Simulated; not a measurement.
In DFT-r²SCAN with PAW potentials, Ga2O3 in the monoclinic phase (C2/m; Pearson symbol mS20) relaxes to a = 12.254 Å, b = 3.039 Å, c = 5.808 Å, β = 103.8°. Ga on 4i has 6 nearest neighbours from 1.94 Å (octahedral); Ga on 4i has 4 nearest neighbours from 1.83 Å (tetrahedral); O on 4i has 3 nearest neighbours from 1.84 Å (trigonal planar). Its formation energy from the elements is -2.06 eV/atom, with no fitted shifts.

The Kohn–Sham gap is 3.03 eV (indirect).

Measured, for comparison: gap (eV) 4.85 [ARPES, indirect, as cited; room temperature; as given in Kelsey A. Mengle, Guangsha Shi, Dylan Bayerl et al., Applied Physics Letters (2016), arXiv:1902.02681] against 3.03 (no spin–orbit coupling). The calculation is for a static lattice.

The cell was relaxed with r²SCAN under the symmetry of its start. The references are the lowest solids computed at this level, not always the standard phases (solids in place of the gases). Scalar-relativistic: spin–orbit coupling is off unless named, which matters more the heavier the elements.

Potentials: the earlier of the program's two PAW sets. The files were generated under PBE; for other functionals the program regenerates the frozen cores, and for LDA and PBEsol the local potential too.
